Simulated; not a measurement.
# SiP (quartet): one geometry, many settings at distance Si1–P2 = 2.861 Å

What do other methods and options give for SiP (quartet) at this geometry, and how long do they take?

The runs use an electronic-structure code, Gaussian basis; the settings change from run to run.

25 further runs of the same task are left out: 19 that didn't finish, 6 set aside as unsound or not needed.

**1. The system**

The geometry derives from a PBE0/def2-TZVP stationary point (not a proven minimum). One bond is set to the value named and the two fragments are kept rigid.

2 atoms, charge 0, spin multiplicity 4.

Atoms are counted from 1 here; the program's logs count them from 0.

No contacts short enough for the rule that draws bonds.

**2. CASCI(9,7)/6-31G**

Input file in.yaml:

```yaml
crystal:
  periodic: [false, false, false]
  atoms:
    - {symbol: Si, position_ang: [0.000000, 0.000000, 0.000000]}
    - {symbol: P, position_ang: [0.000000, 0.000000, 2.861000]}
basis:
  gaussian: {orbitals: 6-31G}
magnetization: {spin_polarized: false, initial_magnetization: 3}
correlation: {active_space: {window: {electrons: 9, orbitals: 7}, fixed_orbitals: true, states: [{multiplicity: 4, weights: [0.5, 1, 1, 0.5]}, {multiplicity: 6, weights: [1]}]}}
accuracy: high
output: {forces: true}
```

Command:

```
$ dft run in.yaml --threads 1 --pin off --events-out ev --progress --plain --max-ram 2393MiB
```

Output:

```text
Functional definition: HF
  name "HF"
  cite "Fock, Z. Phys. 61, 126 (1930) doi:10.1007/BF01340294"
  parent pbe
  exchange = exact_x
  correlation = 0
502 factors; integrals over basis functions are off by at most 3.5e-9 eV
mean field evaluation 1: about -17128.9458 eV, gradient 5.4e0 eV
mean field evaluation 2: about -17128.9483 eV, gradient 5.3e0 eV
mean field evaluation 4: about -17129.4146 eV, gradient 9.9e-1 eV
mean field evaluation 8: about -17129.4271 eV, gradient 1.9e-4 eV
mean field evaluation 16: about -17128.3059 eV, gradient 1.4e0 eV
mean field evaluation 32: about -17127.8517 eV, gradient 3.3e0 eV
mean field evaluation 64: about -17128.1406 eV, gradient 5.7e-1 eV
mean field evaluation 96: about -17128.3097 eV, gradient 3.4e-2 eV
mean field evaluation 128: about -17129.4226 eV, gradient 3.3e-1 eV
mean field -17129.42707516 eV, -629.4948342694 hartree, gradient 2.8e-8 eV, S^2 3.750000; 14 other end points of the search recorded, 0 dependent functions left out
reference -17129.42707516 eV, -629.4948342694 hartree; 16, 13 occupied and 10, 13 virtual orbitals, 502 factors
state -17129.64624889 eV, -629.5028887554 hartree
state -17129.43026493 eV, -629.4949514911 hartree
state -17129.17675560 eV, -629.4856351952 hartree
state -17128.39872126 eV, -629.4570429605 hartree
state -17128.84423814 eV, -629.4734154042 hartree
the calculation of the forces begins
Total energy: -17129.11843594 eV, -629.4834919871 hartree
Atom 0 at     0.000000     0.000000     0.000000 Å, force     0.000000    -0.000000     1.401187 eV/Å
Atom 1 at     0.000000     0.000000     2.861000 Å, force    -0.000000    -0.000000    -1.401187 eV/Å
Dipole moment:    -0.000000     0.000000    -0.209746 e Å
```

Run time: 0.96 s. Hardware: 1 thread of Arm Neoverse V2, shared host.

From the report: 62 determinants; active occupations (of the averaged states) 2.00, 1.98, 1.38, 1.14, 1.12, 0.70, 0.69.

**3. CCSDT(Q)/B on UHF/6-31G**

Input file in.yaml:

```yaml
crystal:
  periodic: [false, false, false]
  atoms:
    - {symbol: Si, position_ang: [0.000000, 0.000000, 0.000000]}
    - {symbol: P, position_ang: [0.000000, 0.000000, 2.861000]}
basis:
  gaussian: {orbitals: 6-31G}
magnetization: {spin_polarized: true, initial_magnetization: 3}
correlation: {method: ccsdt_q_b, electrons: valence, diis_vectors: 4}
accuracy: high
```

The command is unchanged.

Output, cut to the lines that bear on the results:

```text
Functional definition: HF
  name "HF"
  cite "Fock, Z. Phys. 61, 126 (1930) doi:10.1007/BF01340294"
  parent pbe
[...]
502 factors; integrals over basis functions are off by at most 3.5e-9 eV
[...]
mean field -17129.66901375 eV, -629.5037253487 hartree, gradient 2.0e-8 eV, S^2 4.134996; 21 other end points of the search recorded, 0 dependent functions left out
determinant -17129.66901375 eV, -629.5037253487 hartree, with singles and doubles -17131.58695844 eV, -629.5742085159 hartree
determinant -17129.38363225 eV, -629.4932377720 hartree, with singles and doubles -17131.04660547 eV, -629.5543509106 hartree
determinant -17128.87957257 eV, -629.4747139204 hartree, with singles and doubles -17130.88159038 eV, -629.5482867177 hartree
determinant -17128.50714429 eV, -629.4610274336 hartree, with singles and doubles -17130.22649503 eV, -629.5242124077 hartree
[...]
determinant -17126.46575685 eV, -629.3860078288 hartree, with singles and doubles -17129.23869987 eV, -629.4879116054 hartree
determinant -17129.66901375 eV, -629.5037253487 hartree, with singles and doubles -17131.60582194 eV, -629.5749017369 hartree
determinant -17129.38363225 eV, -629.4932377720 hartree, with singles and doubles -17131.20066160 eV, -629.5600123688 hartree
10 core orbitals not correlated: weight in the atoms' cores, before any rotation towards them, 1.000 or more for the frozen orbitals, at most 0.000 for the correlated occupied ones
reference -17129.66901375 eV, -629.5037253487 hartree; 6, 3 occupied and 10, 13 virtual orbitals, 502 factors
second order -1.11445055 eV of doubles, -0.00000000 eV of singles
cycle   1  -1.44448198 eV  change   -3.3e-1 eV  update   8.1e-2
[...]
cycle  47  -2.01334737 eV  change  -1.8e-10 eV  update   1.1e-9
perturbative correction -0.00499096 eV, -0.0001834143 hartree
Total energy: -17131.68735207 eV, -629.5778979140 hartree
```

It took 6 s on 1 thread of Arm Neoverse V2, shared host.

From the report: ⟨S²⟩ of the determinant 4.135 (pure quartet: 3.75); correlation -2.0183 eV; T1 0.073; largest double amplitude 0.22.

**4. CCSDT(Q)/B on ROHF/6-31G**

Input file in.yaml:

```yaml
crystal:
  periodic: [false, false, false]
  atoms:
    - {symbol: Si, position_ang: [0.000000, 0.000000, 0.000000]}
    - {symbol: P, position_ang: [0.000000, 0.000000, 2.861000]}
basis:
  gaussian: {orbitals: 6-31G}
magnetization: {spin_polarized: false, initial_magnetization: 3}
correlation: {method: ccsdt_q_b, electrons: outside_noble_gas, diis_vectors: 2}
output: {forces: true}
```

Launched as before.

Output, cut to the lines that bear on the results:

```text
Functional definition: HF
  name "HF"
  cite "Fock, Z. Phys. 61, 126 (1930) doi:10.1007/BF01340294"
  parent pbe
[...]
493 factors; integrals over basis functions are off by at most 4.0e-8 eV
[...]
mean field -17129.42707514 eV, -629.4948342688 hartree, gradient 1.7e-6 eV, S^2 3.750000; 23 other end points of the search recorded, 0 dependent functions left out
[...]
determinant -17129.42707514 eV, -629.4948342688 hartree, with singles and doubles -17131.59037948 eV, -629.5743342368 hartree
determinant -17128.32321126 eV, -629.4542680195 hartree, with singles and doubles -17130.33068782 eV, -629.5280414223 hartree
determinant -17128.30943243 eV, -629.4537616568 hartree, with singles and doubles -17130.78787348 eV, -629.5448426855 hartree
determinant -17128.09680080 eV, -629.4459475885 hartree, with singles and doubles -17130.32046756 eV, -629.5276658347 hartree
[...]
determinant -17125.97817494 eV, -629.3680895240 hartree, with singles and doubles -17127.66936356 eV, -629.4302395597 hartree
10 core orbitals not correlated: weight in the atoms' cores, before any rotation towards them, 1.000 or more for the frozen orbitals, at most 0.000 for the correlated occupied ones
reference -17129.42707514 eV, -629.4948342688 hartree; 6, 3 occupied and 10, 13 virtual orbitals, 493 factors
second order -1.46626034 eV of doubles, -0.02049963 eV of singles
cycle   1  -1.85801973 eV  change   -3.7e-1 eV  update   8.6e-2
[...]
cycle  38  -2.25424937 eV  change    9.7e-8 eV  update   5.5e-7
perturbative correction -0.00528790 eV, -0.0001943268 hartree
[...]
Total energy: -17131.68661241 eV, -629.5778707319 hartree
Atom 0 at     0.000000     0.000000     0.000000 Å, force    -0.000000     0.000000     0.672964 eV/Å
Atom 1 at     0.000000     0.000000     2.861000 Å, force     0.000000    -0.000000    -0.672964 eV/Å
Dipole moment:    -0.000000     0.000000    -0.273158 e Å
```

It took 12 s on 1 thread of Arm Neoverse V2, shared host.

From the report: correlation -2.2595 eV; T1 0.032; largest double amplitude 0.21.

**5. NEVPT2(5,6)/6-31G**

Edit in.yaml of step 4 so:

```diff
@@ -8,3 +8,2 @@
 magnetization: {spin_polarized: false, initial_magnetization: 3}
-correlation: {method: ccsdt_q_b, electrons: outside_noble_gas, diis_vectors: 2}
-output: {forces: true}
+correlation: {method: sc_nevpt2, electrons: all, active_space: {window: {electrons: 5, orbitals: 6}}}
```

Launched as before.

Output, cut to the lines that bear on the results:

```text
Functional definition: HF
  name "HF"
  cite "Fock, Z. Phys. 61, 126 (1930) doi:10.1007/BF01340294"
  parent pbe
[...]
280 factors; integrals over basis functions are off by at most 1.5e-4 eV
[...]
mean field -17129.42696431 eV, -629.4948301959 hartree, gradient 1.7e-6 eV, S^2 3.750000; 14 other end points of the search recorded, 0 dependent functions left out
reference -17129.42696431 eV, -629.4948301959 hartree; 16, 13 occupied and 10, 13 virtual orbitals, 280 factors
state -17130.35954073 eV, -629.5291017470 hartree
state -17130.35954073 eV, -629.5291017470 hartree; corrected -17131.41910635 eV, -629.5680400656 hartree
Total energy: -17131.41910635 eV, -629.5680400656 hartree
```

Wall time 0.84 s (1 thread of Arm Neoverse V2, shared host).

From the report: 22 determinants; active occupations 1.82, 1.01, 0.99, 0.99, 0.18, 0.01.

**6. BCCD/6-31G**

Input file in.yaml:

```yaml
crystal:
  periodic: [false, false, false]
  atoms:
    - {symbol: Si, position_ang: [0.000000, 0.000000, 0.000000]}
    - {symbol: P, position_ang: [0.000000, 0.000000, 2.861000]}
basis:
  gaussian: {orbitals: 6-31G}
magnetization: {spin_polarized: true, initial_magnetization: 3}
hamiltonian: {xc: {name: r2SCAN}}
correlation: {method: bccd, electrons: all, diis_vectors: 2}
```

Launched as before.

Output, cut to the lines that bear on the results:

```text
Functional definition: r2SCAN
  name "r2SCAN"
  cite "Furness, Kaplan, Ning, Perdew & Sun, J. Phys. Chem. Lett. 11, 8208 (2020) doi:10.1021/acs.jpclett.0c02405"
  cite "Furness, Kaplan, Ning, Perdew & Sun, J. Phys. Chem. Lett. 11, 9248 (2020) doi:10.1021/acs.jpclett.0c03077"
  parent r2scan
[...]
280 factors; integrals over basis functions are off by at most 1.5e-4 eV
[...]
mean field -17158.68358398 eV, -630.5699911377 hartree, gradient 8.8e-6 eV, S^2 3.765750; 14 other end points of the search recorded, 0 dependent functions left out
reference -17129.19555584 eV, -629.4863260912 hartree; 16, 13 occupied and 10, 13 virtual orbitals, 280 factors
second order -1.87404325 eV of doubles, -0.22896179 eV of singles
cycle   1  -2.29523092 eV  change   -2.0e-1 eV  update   8.8e-2
[...]
cycle  19  -2.56778270 eV  change    1.9e-5 eV  update   2.7e-5
Total energy: -17131.76333854 eV, -629.5806903651 hartree
```

It took 10 s on 1 thread of Arm Neoverse V2, shared host.

From the report: ⟨S²⟩ of the determinant 3.766 (pure quartet: 3.75); correlation -2.5678 eV; largest double amplitude 0.19.

**7. BCCD/cc-pVDZ**

Input file in.yaml:

```yaml
crystal:
  periodic: [false, false, false]
  atoms:
    - {symbol: Si, position_ang: [0.000000, 0.000000, 0.000000]}
    - {symbol: P, position_ang: [0.000000, 0.000000, 2.861000]}
basis:
  gaussian: {orbitals: cc-pVDZ}
magnetization: {spin_polarized: true, initial_magnetization: 3}
hamiltonian: {xc: {name: r2SCAN}}
correlation: {method: bccd, electrons: outside_noble_gas, diis_vectors: 4}
output: {forces: true}
```

The command is unchanged.

Output, cut to the lines that bear on the results:

```text
Functional definition: r2SCAN
  name "r2SCAN"
  cite "Furness, Kaplan, Ning, Perdew & Sun, J. Phys. Chem. Lett. 11, 8208 (2020) doi:10.1021/acs.jpclett.0c02405"
  cite "Furness, Kaplan, Ning, Perdew & Sun, J. Phys. Chem. Lett. 11, 9248 (2020) doi:10.1021/acs.jpclett.0c03077"
  parent r2scan
[...]
379 factors; integrals over basis functions are off by at most 9.9e-4 eV
[...]
mean field -17160.00316536 eV, -630.6184848592 hartree, gradient 1.8e-6 eV, S^2 3.774694; 14 other end points of the search recorded, 0 dependent functions left out
10 core orbitals not correlated: weight in the atoms' cores, before any rotation towards them, 1.000 or more for the frozen orbitals, at most 0.000 for the correlated occupied ones
reference -17130.72107864 eV, -629.5423880204 hartree; 6, 3 occupied and 20, 23 virtual orbitals, 379 factors
second order -3.85284820 eV of doubles, -0.18747533 eV of singles
cycle   1  -4.53810708 eV  change   -5.0e-1 eV  update   9.3e-2
[...]
cycle  22  -4.87988971 eV  change    4.9e-8 eV  update   1.6e-7
[...]
Total energy: -17135.60096836 eV, -629.7217206597 hartree
Atom 0 at     0.000000     0.000000     0.000000 Å, force     0.000000    -0.000000     1.551875 eV/Å
Atom 1 at     0.000000     0.000000     2.861000 Å, force     0.000000    -0.000000    -1.551875 eV/Å
Dipole moment:    -0.000000     0.000000    -0.258891 e Å
```

It took 17 s on 1 thread of Arm Neoverse V2, shared host.

From the report: ⟨S²⟩ of the determinant 3.775 (pure quartet: 3.75); correlation -4.8799 eV; largest double amplitude 0.16.

**8. CISDT/6-31G**

Input file in.yaml:

```yaml
crystal:
  periodic: [false, false, false]
  atoms:
    - {symbol: Si, position_ang: [0.000000, 0.000000, 0.000000]}
    - {symbol: P, position_ang: [0.000000, 0.000000, 2.861000]}
basis:
  gaussian: {orbitals: 6-31G, fitting: {mean_field: def2-universal-jkfit}}
magnetization: {spin_polarized: false, initial_magnetization: 3}
correlation: {active_space: {ras: {orbitals: [3, 3, 10], electrons: 9, max_holes: 3, max_particles: 3}, fixed_orbitals: true}}
```

Same command.

Output:

```text
Functional definition: HF
  name "HF"
  cite "Fock, Z. Phys. 61, 126 (1930) doi:10.1007/BF01340294"
  parent pbe
  exchange = exact_x
  correlation = 0
256 factors; integrals over basis functions are off by at most 1.0e-3 eV
mean field evaluation 1: about -17128.9473 eV, gradient 5.3e0 eV
mean field evaluation 2: about -17129.3612 eV, gradient 1.6e0 eV
mean field evaluation 4: about -17129.4249 eV, gradient 3.3e-1 eV
mean field evaluation 8: about -17123.3270 eV, gradient 1.6e1 eV
mean field evaluation 16: about -17127.6596 eV, gradient 1.4e-1 eV
mean field evaluation 32: about -17127.9236 eV, gradient 8.5e0 eV
mean field evaluation 64: about -17128.3614 eV, gradient 5.1e-1 eV
mean field -17129.42646622 eV, -629.4948118915 hartree, gradient 1.6e-6 eV, S^2 3.750000; 12 other end points of the search recorded, 0 dependent functions left out
reference -17129.42646622 eV, -629.4948118915 hartree; 16, 13 occupied and 10, 13 virtual orbitals, 256 factors
state -17131.59055586 eV, -629.5743407188 hartree
Total energy: -17131.59055586 eV, -629.5743407188 hartree
```

Run time: 2.5 s. Hardware: 1 thread of Arm Neoverse V2, shared host.

From the report: 35,763 determinants.

**9. CCSDT(Q)/B/6-31G**

Input file in.yaml:

```yaml
crystal:
  periodic: [false, false, false]
  atoms:
    - {symbol: Si, position_ang: [0.000000, 0.000000, 0.000000]}
    - {symbol: P, position_ang: [0.000000, 0.000000, 2.861000]}
basis:
  gaussian: {orbitals: 6-31G}
magnetization: {spin_polarized: true, initial_magnetization: 3}
hamiltonian: {xc: {name: PBE}}
correlation: {method: ccsdt_q_b, electrons: outside_noble_gas}
```

The command is unchanged.

Output, cut to the lines that bear on the results:

```text
Functional definition: PBE
  name "PBE"
  cite "Perdew, Burke & Ernzerhof, Phys. Rev. Lett. 77, 3865 (1996) doi:10.1103/PhysRevLett.77.3865"
  parent pbe
[...]
493 factors; integrals over basis functions are off by at most 4.0e-8 eV
[...]
mean field -17151.98311522 eV, -630.3237534525 hartree, gradient 6.4e-6 eV, S^2 3.756298; 14 other end points of the search recorded, 0 dependent functions left out
10 core orbitals not correlated: weight in the atoms' cores, before any rotation towards them, 1.000 or more for the frozen orbitals, at most 0.000 for the correlated occupied ones
reference -17129.01360038 eV, -629.4796393514 hartree; 6, 3 occupied and 10, 13 virtual orbitals, 493 factors
second order -1.73865290 eV of doubles, -0.24644061 eV of singles
cycle   1  -2.15605183 eV  change   -1.8e-1 eV  update   9.8e-2
[...]
cycle  24  -2.55339543 eV  change    1.0e-7 eV  update   4.1e-7
perturbative correction -0.00733830 eV, -0.0002696775 hartree
Total energy: -17131.57433411 eV, -629.5737445803 hartree
```

Run time: 6 s. Hardware: 1 thread of Arm Neoverse V2, shared host.

From the report: ⟨S²⟩ of the determinant 3.756 (pure quartet: 3.75); correlation -2.5607 eV; T1 0.033; largest double amplitude 0.20. The orbitals are Kohn-Sham ones, so correlation energy and T1 don't compare with those on Hartree-Fock orbitals.

**10. CCSDT/6-31G**

Input file in.yaml:

```yaml
crystal:
  periodic: [false, false, false]
  atoms:
    - {symbol: Si, position_ang: [0.000000, 0.000000, 0.000000]}
    - {symbol: P, position_ang: [0.000000, 0.000000, 2.861000]}
basis:
  gaussian: {orbitals: 6-31G}
magnetization: {spin_polarized: false, initial_magnetization: 3}
hamiltonian: {xc: {name: r2SCAN}}
correlation: {method: ccsdt, electrons: valence}
scf: {lower_state_search: full}
output: {forces: true}
```

Same command.

Output, cut to the lines that bear on the results:

```text
Functional definition: r2SCAN
  name "r2SCAN"
  cite "Furness, Kaplan, Ning, Perdew & Sun, J. Phys. Chem. Lett. 11, 8208 (2020) doi:10.1021/acs.jpclett.0c02405"
  cite "Furness, Kaplan, Ning, Perdew & Sun, J. Phys. Chem. Lett. 11, 9248 (2020) doi:10.1021/acs.jpclett.0c03077"
  parent r2scan
[...]
493 factors; integrals over basis functions are off by at most 4.0e-8 eV
[...]
mean field -17158.65932845 eV, -630.5690997636 hartree, gradient 1.4e-6 eV, S^2 3.750000; 21 other end points of the search recorded, 0 dependent functions left out
[...]
10 core orbitals not correlated: weight in the atoms' cores, before any rotation towards them, 1.000 or more for the frozen orbitals, at most 0.000 for the correlated occupied ones
reference -17129.12886683 eV, -629.4838753156 hartree; 6, 3 occupied and 10, 13 virtual orbitals, 493 factors
second order -1.69417305 eV of doubles, -0.18769337 eV of singles
cycle   1  -2.09868519 eV  change   -2.3e-1 eV  update   9.6e-2
[...]
cycle  25  -2.49396665 eV  change    2.6e-7 eV  update   2.2e-7
[...]
Total energy: -17131.62283348 eV, -629.5755268994 hartree
Atom 0 at     0.000000     0.000000     0.000000 Å, force     0.000000     0.000000     0.678225 eV/Å
Atom 1 at     0.000000     0.000000     2.861000 Å, force    -0.000000    -0.000000    -0.678225 eV/Å
Dipole moment:     0.000000     0.000000    -0.278594 e Å
```

Wall time 14 s (1 thread of Arm Neoverse V2, shared host).

From the report: correlation -2.4940 eV; T1 0.029; largest double amplitude 0.20. The orbitals are Kohn-Sham ones, so correlation energy and T1 don't compare with those on Hartree-Fock orbitals.

**11. All runs side by side**

Where basis and cores are those of an earlier FCI/6-31G run (-17131.6881 eV), and the state is the same kind, the miss against it is given.

```csv
level,correlated,functions,energy (eV),from FCI (meV),time
"CASCI(9,7)/6-31G (mean of several states)",,26,-17129.1184,,0.96 s
CCSDT(Q)/B on UHF/6-31G,valence,26,-17131.6874,0.8,6 s
CCSDT(Q)/B on ROHF/6-31G,outside noble gas,26,-17131.6866,1.5,12 s
"NEVPT2(5,6)/6-31G",all,26,-17131.4191,,0.84 s
BCCD/6-31G (on r2SCAN orbitals),all,26,-17131.7633,,10 s
BCCD/cc-pVDZ (on r2SCAN orbitals),outside noble gas,36,-17135.6010,,17 s
CISDT/6-31G,outside noble gas,26,-17131.5906,97.6,2.5 s
CCSDT(Q)/B/6-31G (on PBE orbitals),outside noble gas,26,-17131.5743,113.8,6 s
CCSDT/6-31G (on r2SCAN orbitals),valence,26,-17131.6228,65.3,14 s
```

**12. What came out**

| quantity | value |
| --- | --- |
| runs | 9 |
| quickest | NEVPT2(5,6)/6-31G, 0.84 s |
| slowest | BCCD/cc-pVDZ (on r2SCAN orbitals), 17 s |

In words: Total energies in different bases, with other cores or another treatment of relativity can't be set against each other. BCCD/cc-pVDZ (on r2SCAN orbitals) took 20 times as long as NEVPT2(5,6)/6-31G; the jobs differ in more than the method. Among the correlated runs with a miss given, it spans +1 to +114 meV. Cores frozen from Kohn-Sham orbitals shift the total energy.
